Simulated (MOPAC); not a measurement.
MOPAC input (AM1):

```
AM1 PRECISE GNORM=0.05 LET XYZ UHF MS=0.5 GEO-OK AUX(PRECISION=9) THREADS=1
C2H4N

C    -0.00546700 1   -0.33997900 1    0.73796600 1
N     0.02394900 1    0.91170200 1   -0.00302400 1
C    -0.01251700 1   -0.34468200 1   -0.73569500 1
H    -0.92089600 1   -0.54042700 1    1.28685000 1
H    -0.93314900 1   -0.54860100 1   -1.27450500 1
H     0.90328300 1   -0.58837300 1    1.27827700 1
H     0.89102900 1   -0.59654700 1   -1.28307900 1
```

Output:

```
 *******************************************************************************
 **                                                                           **
 **                              MOPAC v23.2.5                                **
 **                                                                           **
 *******************************************************************************
 ** MOPAC's Digital Object Identifier: https://doi.org/10.5281/zenodo.6511958 **
 **                                                                           **
 ** Please cite the open-source release paper for use of this MOPAC version:  **
 ** J. E. Moussa and J. J. P. Stewart (2026)                                  **
 ** MOPAC: An open-source semiempirical molecular orbital program             **
 ** J. Open Source Softw., 11(119), 8025, https://doi.org/10.21105/joss.08025 **
 *******************************************************************************

                              AM1 CALCULATION RESULTS

 *******************************************************************************
 *  AM1        - The AM1 Hamiltonian to be used
 *  GEO-OK     - OVERRIDE INTERATOMIC DISTANCE AND OTHER SAFETY CHECKS
 *  UHF        - UNRESTRICTED HARTREE-FOCK CALCULATION
 *  MS=        - IN MECI, MAGNETIC COMPONENT OF SPIN =  0.5
 *  LET        - OVERRIDE SOME SAFETY CHECKS
 *  PRECISE    - TIGHTER CRITERIA TO BE USED
 *  XYZ        - CARTESIAN COORDINATE SYSTEM TO BE USED
 *  GNORM      - EXIT WHEN GRADIENT NORM DROPS BELOW 0.050
 *  AUX        - OUTPUT AUXILIARY INFORMATION
 *******************************************************************************
AM1 PRECISE GNORM=0.05 LET XYZ UHF MS=0.5 GEO-OK AUX(PRECISION=9) THREADS=1
 C2H4N

   ATOM   CHEMICAL          X               Y               Z
  NUMBER   SYMBOL      (ANGSTROMS)     (ANGSTROMS)     (ANGSTROMS)

     1       C         -0.00546700  *  -0.33997900  *   0.73796600  *
     2       N          0.02394900  *   0.91170200  *  -0.00302400  *
     3       C         -0.01251700  *  -0.34468200  *  -0.73569500  *
     4       H         -0.92089600  *  -0.54042700  *   1.28685000  *
     5       H         -0.93314900  *  -0.54860100  *  -1.27450500  *
     6       H          0.90328300  *  -0.58837300  *   1.27827700  *
     7       H          0.89102900  *  -0.59654700  *  -1.28307900  *

          CARTESIAN COORDINATES

    NO.       ATOM           X           Y           Z

     1         C         -0.0055     -0.3400      0.7380
     2         N          0.0239      0.9117     -0.0030
     3         C         -0.0125     -0.3447     -0.7357
     4         H         -0.9209     -0.5404      1.2869
     5         H         -0.9331     -0.5486     -1.2745
     6         H          0.9033     -0.5884      1.2783
     7         H          0.8910     -0.5965     -1.2831

  H: (AM1): M.J.S. DEWAR ET AL, J. AM. CHEM. SOC. 107 3902-3909 (1985)
  C: (AM1): M.J.S. DEWAR ET AL, J. AM. CHEM. SOC. 107 3902-3909 (1985)
  N: (AM1): M.J.S. DEWAR ET AL, J. AM. CHEM. SOC. 107 3902-3909 (1985)

           Empirical Formula: C2 H4 N  =     7 atoms

      MOLECULAR POINT GROUP   :   C2v

          UHF CALCULATION, NO. OF ALPHA ELECTRONS =    9
                           NO. OF BETA  ELECTRONS =    8

          Geometry optimization using EF

          DIAGONAL MATRIX USED AS START HESSIAN

 CYCLE:     1  GRAD.:    61.452 HEAT:  70.29900
 CYCLE:     2  GRAD.:   526.301 HEAT:  99.97348
 CYCLE:     3  GRAD.:   140.771 HEAT:  81.01490
 CYCLE:     4  GRAD.:    85.024 HEAT:  69.68097
 CYCLE:     5  GRAD.:    96.394 HEAT:  70.85300
 CYCLE:     6  GRAD.:   125.796 HEAT:  71.43756
 CYCLE:     7  GRAD.:    44.773 HEAT:  68.80265
 CYCLE:     8  GRAD.:     5.005 HEAT:  68.48647
 CYCLE:     9  GRAD.:     1.244 HEAT:  68.47854
 CYCLE:    10  GRAD.:     6.615 HEAT:  68.49073
 CYCLE:    11  GRAD.:     1.044 HEAT:  68.47840
 CYCLE:    12  GRAD.:     6.953 HEAT:  68.49198
 CYCLE:    13  GRAD.:     0.142 HEAT:  68.47809
 CYCLE:    14  GRAD.:     0.856 HEAT:  68.47828
 CYCLE:    15  GRAD.:     0.059 HEAT:  68.47808
 CYCLE:    16  GRAD.:     0.159 HEAT:  68.47809
 CYCLE:    17  GRAD.:     0.008 HEAT:  68.47808

     GRADIENT =  0.00839 IS LESS THAN CUTOFF =  0.05000

 -------------------------------------------------------------------------------
 AM1 PRECISE GNORM=0.05 LET XYZ UHF MS=0.5 GEO-OK AUX(PRECISION=9) THREADS=1
 C2H4N

     GEOMETRY OPTIMISED USING EIGENVECTOR FOLLOWING (EF).
     SCF FIELD WAS ACHIEVED

                              AM1 CALCULATION
                                                       MOPAC v23.2.5 Linux

          FINAL HEAT OF FORMATION =         68.47808 KCAL/MOL =     286.51228 KJ/MOL

          COSMO AREA              =         81.02 SQUARE ANGSTROMS
          COSMO VOLUME            =         63.31 CUBIC ANGSTROMS

          GRADIENT NORM           =          0.00839          =       0.00317 PER ATOM
          IONIZATION POTENTIAL    =         10.965170 EV
          ALPHA SOMO LUMO (EV)    =        -10.965  2.835
          BETA  SOMO LUMO (EV)    =        -11.074  0.315
          NO. OF ALPHA ELECTRONS  =          9
          NO. OF BETA  ELECTRONS  =          8
          MOLECULAR WEIGHT        =         42.0603         POINT GROUP:  C2v

          MOLECULAR DIMENSIONS (Angstroms)

            Atom       Atom       Distance
            H     7    H     4     3.20474
            H     6    H     5     3.00926
            N     2    H     7     1.49315

          SCF CALCULATIONS        =         18

   ATOM   CHEMICAL          X               Y               Z
  NUMBER   SYMBOL      (ANGSTROMS)     (ANGSTROMS)     (ANGSTROMS)

     1       C         -0.00498356  *  -0.32301742  *   0.74783444  *
     2       N          0.02372150  *   0.90301082  *  -0.00299510  *
     3       C         -0.01211435  *  -0.32778588  *  -0.74567453  *
     4       H         -0.92664734  *  -0.56130950  *   1.31974725  *
     5       H         -0.93921799  *  -0.56967821  *  -1.30719766  *
     6       H          0.90824573  *  -0.60952272  *   1.31109842  *
     7       H          0.89567585  *  -0.61791761  *  -1.31582924  *

                             CARTESIAN COORDINATES

   1    C       -0.004983562    -0.323017419     0.747834435
   2    N        0.023721497     0.903010825    -0.002995103
   3    C       -0.012114347    -0.327785878    -0.745674528
   4    H       -0.926647339    -0.561309504     1.319747252
   5    H       -0.939217994    -0.569678213    -1.307197658
   6    H        0.908245727    -0.609522722     1.311098419
   7    H        0.895675847    -0.617917613    -1.315829235

           Empirical Formula: C2 H4 N  =     7 atoms

      MOLECULAR POINT GROUP   :   C2v

          ALPHA EIGENVALUES
 -39.70081 -24.26589 -23.95523 -17.24687 -15.53523 -13.75621 -12.82419 -11.37108
 -10.96517   2.83511   3.48690   3.67072   3.68889   4.15897   4.45309   4.50850

           BETA EIGENVALUES
 -38.84299 -23.93820 -22.76485 -16.43272 -15.07012 -13.37233 -12.66101 -11.07396
   0.31465   2.83135   3.93278   3.94069   4.11704   4.24244   4.46413   4.75036

              NET ATOMIC CHARGES AND DIPOLE CONTRIBUTIONS

  ATOM NO.   TYPE          CHARGE      No. of ELECS.   s-Pop       p-Pop
    1          C          -0.244918        4.2449     1.23546     3.00946
    2          N          -0.068728        5.0687     1.85060     3.21812
    3          C          -0.244920        4.2449     1.23546     3.00946
    4          H           0.139644        0.8604     0.86036
    5          H           0.139640        0.8604     0.86036
    6          H           0.139639        0.8604     0.86036
    7          H           0.139643        0.8604     0.86036
 DIPOLE           X         Y         Z       TOTAL
 POINT-CHG.    -0.029    -1.114     0.004     1.115
 HYBRID        -0.021    -0.781     0.003     0.782
 SUM           -0.050    -1.896     0.006     1.896

          ATOMIC ORBITAL ELECTRON POPULATIONS

     Atom    s        px        py        pz
    1  C   1.23546   1.05092   1.02791   0.93063
    2  N   1.85060   1.04751   1.08101   1.08960
    3  C   1.23546   1.05089   1.02717   0.93140
    4  H   0.86036
    5  H   0.86036
    6  H   0.86036
    7  H   0.86036

                    (SZ)    =    0.500000
                    (S**2)  =    0.757370

          ATOMIC ORBITAL SPIN POPULATIONS

    Atom   Total    s     px     py     pz
         Atomic
    1  C -0.0754 -0.008 -0.020 -0.043 -0.004
    2  N  1.0023  0.018  0.911  0.014  0.059
    3  C -0.0754 -0.008 -0.020 -0.043 -0.004
    4  H  0.0371  0.037
    5  H  0.0371  0.037
    6  H  0.0371  0.037
    7  H  0.0371  0.037

 **********************
 *                    *
 * JOB ENDED NORMALLY *
 *                    *
 **********************

 == MOPAC DONE ==
```

The geometry given is a B3LYP-D3(BJ)/def2-TZVP minimum.
